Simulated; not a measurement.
According to r²SCAN+D4 in a plane-wave PAW code, Fe in the bcc (W type) structure (Im-3m) relaxes to a = 2.860 Å.

Electronic character: metallic (no gap). The magnetic state found is ferromagnetic.

Measured, for comparison: a (Å) 2.853 [static lattice; 0 K; as given in Daniel Mejia-Rodriguez, S. B. Trickey, Physical review. B. (2018), arXiv:1807.09216] against 2.860. The calculation is for a static lattice.

Symmetry was held in the r²SCAN+D4 relaxation. Spin order of the final state: ferromagnetic, chosen from 3 collinear starts compared on coarse meshes (ties went to the first, and starts can fall back to one state), not a proven ground state. Textbook magnetic order: ferromagnetic. Other orbital occupations within this spin state were not tried. For itinerant 3d metals, meta-GGAs of the SCAN family and hybrids are commonly reported to give too large moments. The pairwise dispersion correction was not fitted to metals.

Potentials: the earlier of the program's two PAW sets. The files were generated under PBE; for other functionals the program regenerates the frozen cores, and for LDA and PBEsol the local potential too.
